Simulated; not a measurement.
A calculation on anthracene C14H10 returned equilibrium volume per atom 9.15 Å³/atom, formation enthalpy -0.001 eV/atom (from graphite and H2 gas; static-lattice energies, no zero-point or thermal term).

For reference: equilibrium volume per atom 9.51 Å³/atom (measured, temperature not stated, no zero-point or thermal correction, from a published cell, temperature and pressure not stated; as tabulated in Pia et al. (2024), arXiv:2402.13059).

**Question.** Which level of theory produced these numbers?
A. LDA
B. PBE0-D3(BJ)
C. PBEsol
D. PBE

**Answer.** B, PBE0-D3(BJ)

The others give: LDA 8.63 Å³/atom, -0.007 eV/atom; PBEsol 10.59 Å³/atom, 0.006 eV/atom; PBE 12.67 Å³/atom, -0.006 eV/atom.

Unless a cell is named, each level is at its own relaxed cell.

Caveats: the formation enthalpy rests on graphite, a semimetal, where hybrids are sensitive to the k mesh and can open a false gap (PBE0-D3(BJ)), while anthracene itself has a gap; the cell comes from a level without a dispersion term, which matters for the spacing of layers, chains or molecules (LDA, PBEsol, PBE). The program's density-functional and Hartree–Fock values are scalar-relativistic unless marked +SOC, with PAW data made under PBE.
